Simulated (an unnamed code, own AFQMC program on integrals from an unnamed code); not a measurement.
**SiNH2 (doublet): AFQMC on the coupled-cluster ladder at distance Si1–N2 = 3.566 Å, cc-pVDZ**

Aim: compute SiNH2 (doublet) with auxiliary-field quantum Monte Carlo on the same integrals as coupled cluster, and set the energies side by side.

Program: unnamed code, Gaussian basis, and an in-house AFQMC program on its integrals; all values are calculated. Level of theory: cc-pVDZ, frozen cores. These are calculated values, not measurements.

To be run: PBE (unrestricted); r2SCAN (unrestricted); PBE0 (unrestricted); B3LYP (unrestricted); wB97M-V (unrestricted); B2PLYP (unrestricted); CCSD(T) on UHF; CCSDT(Q) on UHF; Phaseless AFQMC, CISD trial on UHF; Phaseless AFQMC, single-determinant trial on UHF.

## (1) What is computed

The geometry derives from a PBE0/def2-TZVP stationary point (not a proven minimum). One bond is set to the value named and the two fragments are kept rigid.

4 atoms, charge 0, spin multiplicity 2.

Atoms are counted from 1 here; the program's logs count them from 0.

Bond lengths: Si1–H3 1.515 Å, N2–H4 1.008 Å.

## (2) PBE (unrestricted)

in.yaml

```yaml
crystal:
  periodic: [false, false, false]
  atoms:
    - {symbol: Si, position_ang: [0.000000, -0.252653, 1.191657]}
    - {symbol: N, position_ang: [0.000000, 0.441098, -2.306209]}
    - {symbol: H, position_ang: [0.000000, 1.042000, 1.978405]}
    - {symbol: H, position_ang: [0.000000, -0.131656, -3.135135]}
basis:
  gaussian: {orbitals: cc-pVDZ}
magnetization: {spin_polarized: true, initial_magnetization: 1}
hamiltonian: {xc: {name: PBE}}
output: {orbitals: {seedname: orbitals}}
```

Started as:

```bash
$ dft run in.yaml --threads 1 --pin off --events-out ev --progress --plain --max-ram 1382MiB
```

Standard output:

```text
Functional definition: PBE
  name "PBE"
  cite "Perdew, Burke & Ernzerhof, Phys. Rev. Lett. 77, 3865 (1996) doi:10.1103/PhysRevLett.77.3865"
  parent pbe
  parameter kappa = 0.804
  parameter beta = 0.06672455060314922
  exchange = pbe_x(kappa = kappa, mu = beta*pi^2/3)
  correlation = pbe_c(beta = beta)
410 factors; integrals over basis functions are off by at most 1.1e-3 eV
mean field evaluation 1: about -9349.2937 eV, gradient 6.5e1 eV
mean field evaluation 2: about -8980.1328 eV, gradient 8.4e1 eV
mean field evaluation 4: about -9217.2773 eV, gradient 1.1e2 eV
mean field evaluation 8: about -9385.7875 eV, gradient 4.3e0 eV
mean field evaluation 16: about -9387.4844 eV, gradient 8.5e-6 eV
mean field evaluation 32: about -9387.4844 eV, gradient 2.3e-5 eV
mean field evaluation 64: about -9387.4454 eV, gradient 1.3e0 eV
mean field evaluation 96: about -9386.9176 eV, gradient 8.2e-1 eV
mean field evaluation 128: about -9386.9407 eV, gradient 1.0e-1 eV
mean field evaluation 160: about -9387.4627 eV, gradient 1.4e0 eV
mean field -9387.48440627 eV, -344.9836888650 hartree, gradient 2.1e-6 eV, S^2 1.704621; 18 other end points of the search recorded, 0 dependent functions left out
reference -9387.48443765 eV, -344.9836900182 hartree; 12, 11 occupied and 30, 31 virtual orbitals, 410 factors
Total energy: -9387.48443765 eV, -344.9836900182 hartree
```

Wall time 7.5 s (1 thread of AMD EPYC 7R13 (Zen 3), shared host).

From the report: ⟨S²⟩ of the determinant 1.705 (pure doublet: 0.75). The determinant is far from a pure spin state, so its energy mixes those of several spin states (harmless only where they are near-degenerate, as at dissociation).

## (3) r2SCAN (unrestricted)

in.yaml, as its differences from that of step 2:

```diff
@@ -10,3 +10,2 @@
 magnetization: {spin_polarized: true, initial_magnetization: 1}
-hamiltonian: {xc: {name: PBE}}
-output: {orbitals: {seedname: orbitals}}
+hamiltonian: {xc: {name: r2SCAN}}
```

Launched as before.

Standard output:

```text
Functional definition: r2SCAN
  name "r2SCAN"
  cite "Furness, Kaplan, Ning, Perdew & Sun, J. Phys. Chem. Lett. 11, 8208 (2020) doi:10.1021/acs.jpclett.0c02405"
  cite "Furness, Kaplan, Ning, Perdew & Sun, J. Phys. Chem. Lett. 11, 9248 (2020) doi:10.1021/acs.jpclett.0c03077"
  parent r2scan
  parameter k0 = 0.174
  parameter k1 = 0.065
  parameter a1 = 4.9479
  exchange = r2scan_x(k0 = k0, k1 = k1, a1 = a1)
  correlation = r2scan_c
410 factors; integrals over basis functions are off by at most 1.1e-3 eV
mean field evaluation 1: about -9356.1381 eV, gradient 6.2e1 eV
mean field evaluation 2: about -8988.2695 eV, gradient 8.4e1 eV
mean field evaluation 4: about -9355.2341 eV, gradient 4.8e1 eV
mean field evaluation 8: about -9389.9392 eV, gradient 2.7e0 eV
mean field evaluation 16: about -9391.9582 eV, gradient 2.2e-4 eV
mean field evaluation 32: about -9391.8645 eV, gradient 6.8e-3 eV
mean field evaluation 64: about -9391.4167 eV, gradient 5.5e-2 eV
mean field evaluation 96: about -9391.4018 eV, gradient 1.3e0 eV
mean field evaluation 128: about -9391.8283 eV, gradient 1.8e0 eV
mean field -9391.95815261 eV, -345.1480960106 hartree, gradient 6.6e-6 eV, S^2 1.757751; 12 other end points of the search recorded, 0 dependent functions left out
reference -9391.95816281 eV, -345.1480963853 hartree; 12, 11 occupied and 30, 31 virtual orbitals, 410 factors
Total energy: -9391.95816281 eV, -345.1480963853 hartree
```

It took 12 s on 1 thread of AMD EPYC 7R13 (Zen 3), shared host.

From the report: ⟨S²⟩ of the determinant 1.758 (pure doublet: 0.75). The determinant is far from a pure spin state, so its energy mixes those of several spin states (harmless only where they are near-degenerate, as at dissociation).

## (4) PBE0 (unrestricted)

in.yaml, as its differences from that of step 3:

```diff
@@ -10,2 +10,3 @@
 magnetization: {spin_polarized: true, initial_magnetization: 1}
-hamiltonian: {xc: {name: r2SCAN}}
+hamiltonian: {xc: {name: PBE0}}
+output: {orbitals: {seedname: orbitals}}
```

Launched as before.

Standard output:

```text
Functional definition: PBE0
  name "PBE0"
  cite "Adamo & Barone, J. Chem. Phys. 110, 6158 (1999) doi:10.1063/1.478522"
  cite "Perdew, Burke & Ernzerhof, Phys. Rev. Lett. 77, 3865 (1996) doi:10.1103/PhysRevLett.77.3865"
  parent pbe
  parameter a = 0.25
  parameter kappa = 0.804
  parameter beta = 0.06672455060314922
  exchange = (1 - a)*pbe_x(kappa = kappa, mu = beta*pi^2/3) + a*exact_x
  correlation = pbe_c(beta = beta)
410 factors; integrals over basis functions are off by at most 1.1e-3 eV
mean field evaluation 1: about -9358.4755 eV, gradient 5.8e1 eV
mean field evaluation 2: about -9098.1248 eV, gradient 9.5e1 eV
mean field evaluation 4: about -9365.3276 eV, gradient 4.2e1 eV
mean field evaluation 8: about -9365.3867 eV, gradient 4.2e1 eV
mean field evaluation 16: about -9388.5321 eV, gradient 4.3e-4 eV
mean field evaluation 32: about -9388.4419 eV, gradient 3.8e-2 eV
mean field evaluation 64: about -9387.8947 eV, gradient 3.9e-1 eV
mean field evaluation 96: about -9388.5233 eV, gradient 6.8e-1 eV
mean field -9388.53211211 eV, -345.0221913444 hartree, gradient 5.4e-6 eV, S^2 1.755779; 10 other end points of the search recorded, 0 dependent functions left out
reference -9388.53213505 eV, -345.0221921876 hartree; 12, 11 occupied and 30, 31 virtual orbitals, 410 factors
Total energy: -9388.53213505 eV, -345.0221921876 hartree
```

It took 5.5 s on 1 thread of AMD EPYC 7R13 (Zen 3), shared host.

From the report: ⟨S²⟩ of the determinant 1.756 (pure doublet: 0.75). The determinant is far from a pure spin state, so its energy mixes those of several spin states (harmless only where they are near-degenerate, as at dissociation).

## (5) B3LYP (unrestricted)

in.yaml, as its differences from that of step 4:

```diff
@@ -10,3 +10,2 @@
 magnetization: {spin_polarized: true, initial_magnetization: 1}
-hamiltonian: {xc: {name: PBE0}}
-output: {orbitals: {seedname: orbitals}}
+hamiltonian: {xc: {name: B3LYP}}
```

Same command.

Standard output:

```text
Functional definition: B3LYP
  name "B3LYP"
  cite "Stephens, Devlin, Chabalowski & Frisch, J. Phys. Chem. 98, 11623 (1994) doi:10.1021/j100096a001"
  cite "Becke, Phys. Rev. A 38, 3098 (1988) doi:10.1103/PhysRevA.38.3098"
  cite "Lee, Yang & Parr, Phys. Rev. B 37, 785 (1988) doi:10.1103/PhysRevB.37.785"
  cite "Vosko, Wilk & Nusair, Can. J. Phys. 58, 1200 (1980) doi:10.1139/p80-159"
  parameter a0 = 0.2
  parameter ax = 0.72
  parameter ac = 0.81
  exchange = (1 - a0 - ax)*slater_x + ax*b88_x + a0*exact_x
  correlation = (1 - ac)*vwn_rpa_c + ac*lyp_c
410 factors; integrals over basis functions are off by at most 1.1e-3 eV
mean field evaluation 1: about -9360.9658 eV, gradient 6.1e1 eV
mean field evaluation 2: about -8993.5587 eV, gradient 8.4e1 eV
mean field evaluation 4: about -9273.5550 eV, gradient 1.1e2 eV
mean field evaluation 8: about -9392.7013 eV, gradient 3.7e0 eV
mean field evaluation 16: about -9394.2474 eV, gradient 5.8e-5 eV
mean field evaluation 32: about -9394.1921 eV, gradient 9.5e-2 eV
mean field evaluation 64: about -9394.1778 eV, gradient 2.5e-1 eV
mean field evaluation 96: about -9394.2214 eV, gradient 1.4e-1 eV
mean field -9394.24742151 eV, -345.2322250910 hartree, gradient 5.6e-6 eV, S^2 1.746154; 14 other end points of the search recorded, 0 dependent functions left out
reference -9394.24763163 eV, -345.2322328128 hartree; 12, 11 occupied and 30, 31 virtual orbitals, 410 factors
Total energy: -9394.24763163 eV, -345.2322328128 hartree
```

Run time: 6 s. Hardware: 1 thread of AMD EPYC 7R13 (Zen 3), shared host.

From the report: ⟨S²⟩ of the determinant 1.746 (pure doublet: 0.75). The determinant is far from a pure spin state, so its energy mixes those of several spin states (harmless only where they are near-degenerate, as at dissociation).

## (6) wB97M-V (unrestricted)

in.yaml, as its differences from that of step 5:

```diff
@@ -10,2 +10,3 @@
 magnetization: {spin_polarized: true, initial_magnetization: 1}
-hamiltonian: {xc: {name: B3LYP}}
+hamiltonian: {xc: {name: wB97M-V}}
+output: {orbitals: {seedname: orbitals}}
```

The command is unchanged.

Standard output:

```text
Functional definition: wB97M-V
  name "wB97M-V"
  cite "Mardirossian & Head-Gordon, J. Chem. Phys. 144, 214110 (2016) doi:10.1063/1.4952647"
  cite "Becke, J. Chem. Phys. 107, 8554 (1997) doi:10.1063/1.475007"
  cite "Vydrov & Van Voorhis, J. Chem. Phys. 133, 244103 (2010) doi:10.1063/1.3521275"
  # Of w^i u^j: cxij and so on, Table III.
  parameter omega = 0.3/bohr
  parameter cx = 0.15
  parameter cx01 = 1.007
  parameter cx10 = 0.259
  parameter css00 = 0.443
  parameter css04 = -1.437
  parameter css10 = -4.535
  parameter css20 = -3.390
  parameter css43 = 4.278
  parameter cos00 = 1.000
  parameter cos10 = 1.358
  parameter cos20 = 2.924
  parameter cos21 = -8.812
  parameter cos60 = -1.390
  parameter cos61 = 9.142
  parameter b = 6.0
  parameter c = 0.01
  gx(w, u) = 1 - cx + cx01*u + cx10*w
  gss(w, u) = css00 + css04*u^4 + css10*w + css20*w^2 + css43*w^4*u^3
  gos(w, u) = cos00 + cos10*w + (cos20 + cos21*u)*w^2 + (cos60 + cos61*u)*w^6
  exchange = spin_sum(e_x_unif_sr(omega)*gx(b97_w, b97_u_x)) + cx*exact_x_sr(omega) + exact_x_lr(omega)
  correlation = spin_sum(e_c_pw_mod_same_spin*gss(b97_w, b97_u_same))
      + integral(e_c_pw_mod_opposite_spin*gos(b97_w_opposite, b97_u_opposite)) + vv10(b, c)
410 factors; integrals over basis functions are off by at most 1.1e-3 eV
133 factors; integrals over basis functions are off by at most 1.1e-5 eV
mean field evaluation 1: about -9369.8291 eV, gradient 5.1e1 eV
mean field evaluation 2: about -9211.0761 eV, gradient 8.6e1 eV
mean field evaluation 4: about -9365.0678 eV, gradient 4.8e1 eV
mean field evaluation 8: about -9391.9931 eV, gradient 3.2e0 eV
mean field evaluation 16: about -9392.3509 eV, gradient 1.7e-5 eV
mean field evaluation 32: about -9392.3509 eV, gradient 2.8e-3 eV
mean field evaluation 64: about -9392.3473 eV, gradient 4.8e-1 eV
mean field -9392.35087838 eV, -345.1625284162 hartree, gradient 2.3e-6 eV, S^2 1.752590; 6 other end points of the search recorded, 0 dependent functions left out
reference -9392.35091192 eV, -345.1625296489 hartree; 12, 11 occupied and 30, 31 virtual orbitals, 410 factors
Total energy: -9392.35091192 eV, -345.1625296489 hartree
```

Run time: 17 s. Hardware: 1 thread of AMD EPYC 7R13 (Zen 3), shared host.

From the report: ⟨S²⟩ of the determinant 1.753 (pure doublet: 0.75). The determinant is far from a pure spin state, so its energy mixes those of several spin states (harmless only where they are near-degenerate, as at dissociation).

## (7) B2PLYP (unrestricted)

in.yaml, as its differences from that of step 6:

```diff
@@ -10,3 +10,3 @@
 magnetization: {spin_polarized: true, initial_magnetization: 1}
-hamiltonian: {xc: {name: wB97M-V}}
-output: {orbitals: {seedname: orbitals}}
+hamiltonian: {xc: {name: B2PLYP}}
+correlation: {electrons: outside_noble_gas}
```

Same command.

Standard output:

```text
Functional definition: B2PLYP
  name "B2PLYP"
  cite "Grimme, J. Chem. Phys. 124, 034108 (2006) doi:10.1063/1.2148954"
  cite "Becke, Phys. Rev. A 38, 3098 (1988) doi:10.1103/PhysRevA.38.3098"
  cite "Lee, Yang & Parr, Phys. Rev. B 37, 785 (1988) doi:10.1103/PhysRevB.37.785"
  parameter a = 0.53
  parameter c = 0.27
  exchange = (1 - a)*b88_x + a*exact_x
  correlation = (1 - c)*lyp_c + c*(mp2_os + mp2_ss)
410 factors; integrals over basis functions are off by at most 1.1e-3 eV
mean field evaluation 1: about -9365.9524 eV, gradient 4.9e1 eV
mean field evaluation 2: about -9365.9758 eV, gradient 4.8e1 eV
mean field evaluation 4: about -9357.9822 eV, gradient 4.9e1 eV
mean field evaluation 8: about -9384.8678 eV, gradient 6.3e0 eV
mean field evaluation 16: about -9386.4170 eV, gradient 9.2e0 eV
mean field evaluation 32: about -9387.2737 eV, gradient 6.2e-4 eV
mean field evaluation 64: about -9387.2313 eV, gradient 2.0e-1 eV
mean field evaluation 96: about -9348.2955 eV, gradient 3.5e1 eV
mean field -9387.27365027 eV, -344.9759437248 hartree, gradient 9.7e-6 eV, S^2 1.762953; 9 other end points of the search recorded, 0 dependent functions left out
6 core orbitals not correlated: weight in the atoms' cores, before any rotation towards them, 1.000 or more for the frozen orbitals, at most 0.000 for the correlated occupied ones
reference -9387.27378166 eV, -344.9759485534 hartree; 6, 5 occupied and 30, 31 virtual orbitals, 410 factors
second order -5.68235889 eV of doubles, -0.00000000 eV of singles
Total energy: -9388.80801856 eV, -345.0323307195 hartree
```

Wall time 4.3 s (1 thread of AMD EPYC 7R13 (Zen 3), shared host).

From the report: ⟨S²⟩ of the determinant 1.763 (pure doublet: 0.75). The determinant is far from a pure spin state, so its energy mixes those of several spin states (harmless only where they are near-degenerate, as at dissociation).

## (8) CCSD(T) on UHF

in.yaml, as its differences from that of step 7:

```diff
@@ -10,3 +10,2 @@
 magnetization: {spin_polarized: true, initial_magnetization: 1}
-hamiltonian: {xc: {name: B2PLYP}}
-correlation: {electrons: outside_noble_gas}
+correlation: {method: ccsd_t, electrons: outside_noble_gas, hamiltonian_folder: ham}
```

Same command.

Standard output:

```text
Functional definition: HF
  name "HF"
  cite "Fock, Z. Phys. 61, 126 (1930) doi:10.1007/BF01340294"
  parent pbe
  exchange = exact_x
  correlation = 0
410 factors; integrals over basis functions are off by at most 1.1e-3 eV
mean field evaluation 1: about -9358.0945 eV, gradient 3.3e1 eV
mean field evaluation 2: about -9358.1155 eV, gradient 3.3e1 eV
mean field evaluation 4: about -9363.9923 eV, gradient 1.7e1 eV
mean field evaluation 8: about -9366.6711 eV, gradient 4.8e0 eV
mean field evaluation 16: about -9371.5454 eV, gradient 3.8e-2 eV
mean field evaluation 32: about -9371.5568 eV, gradient 1.2e-1 eV
mean field evaluation 64: about -9371.4091 eV, gradient 3.2e-1 eV
mean field evaluation 96: about -9370.6463 eV, gradient 5.3e-2 eV
mean field evaluation 128: about -9370.8322 eV, gradient 5.7e0 eV
mean field evaluation 160: about -9371.4275 eV, gradient 1.0e0 eV
mean field evaluation 192: about -9370.4853 eV, gradient 9.8e-5 eV
mean field evaluation 224: about -9365.2375 eV, gradient 1.1e1 eV
mean field evaluation 256: about -9371.4126 eV, gradient 1.7e-1 eV
mean field evaluation 288: about -9366.0311 eV, gradient 1.6e1 eV
mean field evaluation 320: about -9370.6538 eV, gradient 7.2e-3 eV
mean field evaluation 352: about -9370.6599 eV, gradient 1.8e-2 eV
mean field evaluation 384: about -9370.6406 eV, gradient 4.3e-1 eV
mean field evaluation 416: about -9370.4853 eV, gradient 2.3e-4 eV
mean field evaluation 448: about -9369.1413 eV, gradient 7.9e-4 eV
mean field evaluation 480: about -9369.0947 eV, gradient 1.7e-1 eV
mean field evaluation 512: about -9368.5935 eV, gradient 3.9e-2 eV
mean field evaluation 544: about -9368.6172 eV, gradient 1.4e-3 eV
mean field evaluation 576: about -9368.5092 eV, gradient 5.3e-3 eV
mean field evaluation 608: about -9368.2020 eV, gradient 9.7e-4 eV
mean field evaluation 640: about -9371.5588 eV, gradient 6.0e-2 eV
mean field evaluation 672: about -9370.2795 eV, gradient 5.7e0 eV
mean field evaluation 704: about -9368.6169 eV, gradient 2.0e-2 eV
mean field evaluation 736: about -9368.4079 eV, gradient 7.3e-3 eV
mean field evaluation 768: about -9370.6515 eV, gradient 5.0e-2 eV
mean field evaluation 800: about -9370.5280 eV, gradient 1.8e-1 eV
mean field evaluation 832: about -9367.5494 eV, gradient 2.4e-1 eV
mean field evaluation 864: about -9368.2030 eV, gradient 2.8e-3 eV
mean field evaluation 896: about -9366.6373 eV, gradient 3.5e0 eV
mean field evaluation 928: about -9366.5064 eV, gradient 1.7e-1 eV
mean field evaluation 960: about -9366.3576 eV, gradient 8.8e-4 eV
mean field evaluation 992: about -9369.1413 eV, gradient 9.6e-4 eV
mean field evaluation 1024: about -9367.5219 eV, gradient 8.4e-3 eV
mean field evaluation 1056: about -9369.5907 eV, gradient 1.1e1 eV
mean field evaluation 1088: about -9370.0512 eV, gradient 8.1e0 eV
mean field evaluation 1120: about -9370.5295 eV, gradient 1.1e-2 eV
mean field evaluation 1152: about -9370.4833 eV, gradient 3.2e-1 eV
mean field evaluation 1184: about -9370.4853 eV, gradient 2.7e-2 eV
mean field evaluation 1216: about -9369.1486 eV, gradient 4.5e-1 eV
mean field evaluation 1248: about -9369.0911 eV, gradient 3.6e-1 eV
mean field evaluation 1280: about -9368.5941 eV, gradient 3.0e-1 eV
mean field evaluation 1312: about -9368.5093 eV, gradient 2.2e-2 eV
mean field evaluation 1344: about -9368.2742 eV, gradient 3.6e-1 eV
mean field evaluation 1376: about -9370.5295 eV, gradient 3.1e-6 eV
mean field evaluation 1408: about -9370.6600 eV, gradient 1.4e-2 eV
mean field evaluation 1440: about -9371.5596 eV, gradient 7.0e-4 eV
mean field evaluation 1472: about -9371.4100 eV, gradient 3.8e-1 eV
mean field evaluation 1504: about -9370.4852 eV, gradient 6.6e-2 eV
mean field evaluation 1536: about -9368.5101 eV, gradient 7.9e-2 eV
mean field evaluation 1568: about -9369.1536 eV, gradient 4.4e-1 eV
mean field evaluation 1600: about -9369.0948 eV, gradient 5.7e-2 eV
mean field evaluation 1632: about -9368.5949 eV, gradient 1.1e-1 eV
mean field evaluation 1664: about -9368.5092 eV, gradient 1.2e-3 eV
mean field evaluation 1696: about -9368.1987 eV, gradient 3.5e-1 eV
mean field evaluation 1728: about -9368.0404 eV, gradient 1.3e-2 eV
mean field evaluation 1760: about -9368.6737 eV, gradient 1.5e1 eV
mean field evaluation 1792: about -9370.6538 eV, gradient 7.9e-3 eV
mean field evaluation 1824: about -9371.5584 eV, gradient 3.4e-2 eV
mean field evaluation 1856: about -9368.5948 eV, gradient 9.9e-4 eV
mean field -9371.55963735 eV, -344.3984644013 hartree, gradient 6.4e-6 eV, S^2 1.795158; 33 other end points of the search recorded, 0 dependent functions left out
determinant -9371.55963735 eV, -344.3984644013 hartree, with singles and doubles -9377.32542494 eV, -344.6103531870 hartree
determinant -9371.41305567 eV, -344.3930776238 hartree, with singles and doubles -9377.20714160 eV, -344.6060063544 hartree
determinant -9370.66020044 eV, -344.3654107047 hartree, with singles and doubles -9376.65431583 eV, -344.5856903823 hartree
determinant -9370.65382865 eV, -344.3651765458 hartree, with singles and doubles -9376.63997858 eV, -344.5851634978 hartree
determinant -9370.52947231 eV, -344.3606065345 hartree, with singles and doubles -9376.54868299 eV, -344.5818084468 hartree
determinant -9370.48533662 eV, -344.3589845775 hartree, with singles and doubles -9376.50664918 eV, -344.5802637330 hartree
determinant -9370.48397117 eV, -344.3589343984 hartree, with singles and doubles -9375.68030118 eV, -344.5498960042 hartree
determinant -9369.14428297 eV, -344.3097017652 hartree, with singles and doubles -9374.93212636 eV, -344.5224010865 hartree
determinant -9369.14133882 eV, -344.3095935696 hartree, with singles and doubles -9374.89831930 eV, -344.5211586999 hartree
determinant -9369.09492424 eV, -344.3078878651 hartree, with singles and doubles -9374.77638868 eV, -344.5166778325 hartree
determinant -9368.61715862 eV, -344.2903303025 hartree, with singles and doubles -9375.06853711 eV, -344.5274140891 hartree
determinant -9368.59476467 eV, -344.2895073400 hartree, with singles and doubles -9375.03874172 eV, -344.5263191287 hartree
determinant -9368.50924582 eV, -344.2863645801 hartree, with singles and doubles -9374.97156128 eV, -344.5238502931 hartree
determinant -9368.40787371 eV, -344.2826392239 hartree, with singles and doubles -9374.89934768 eV, -344.5211964923 hartree
determinant -9368.26981293 eV, -344.2775655840 hartree, with singles and doubles -9374.30218005 eV, -344.4992509868 hartree
determinant -9368.26556924 eV, -344.2774096310 hartree, with singles and doubles -9374.19960430 eV, -344.4954813973 hartree
determinant -9368.22814614 eV, -344.2760343576 hartree, with singles and doubles -9374.28099913 eV, -344.4984726022 hartree
determinant -9368.20303650 eV, -344.2751115954 hartree, with singles and doubles -9374.12481119 eV, -344.4927328012 hartree
determinant -9368.20198078 eV, -344.2750727983 hartree, with singles and doubles -9374.29206874 eV, -344.4988794029 hartree
determinant -9371.55963735 eV, -344.3984644013 hartree, with singles and doubles -9377.32669781 eV, -344.6103999642 hartree
determinant -9371.41305567 eV, -344.3930776238 hartree, with singles and doubles -9377.20706264 eV, -344.6060034527 hartree
6 core orbitals not correlated: weight in the atoms' cores, before any rotation towards them, 1.000 or more for the frozen orbitals, at most 0.000 for the correlated occupied ones
reference -9371.55963735 eV, -344.3984644013 hartree; 6, 5 occupied and 30, 31 virtual orbitals, 410 factors
second order -4.57899621 eV of doubles, -0.00000000 eV of singles
cycle   1  -5.76706055 eV  change   -9.3e-8 eV  update   6.7e-6
perturbative correction -0.08862558 eV, -0.0032569301 hartree
Total energy: -9377.41532349 eV, -344.6136568977 hartree
```

Run time: 9 s. Hardware: 1 thread of AMD EPYC 7R13 (Zen 3), shared host.

From the report: ⟨S²⟩ of the determinant 1.795 (pure doublet: 0.75); correlation -5.8557 eV; T1 0.020; largest double amplitude 0.08. The determinant is far from a pure spin state, so its energy mixes those of several spin states (harmless only where they are near-degenerate, as at dissociation).

This run also writes the integrals to the folder ham.

[end of part 1 of 2]
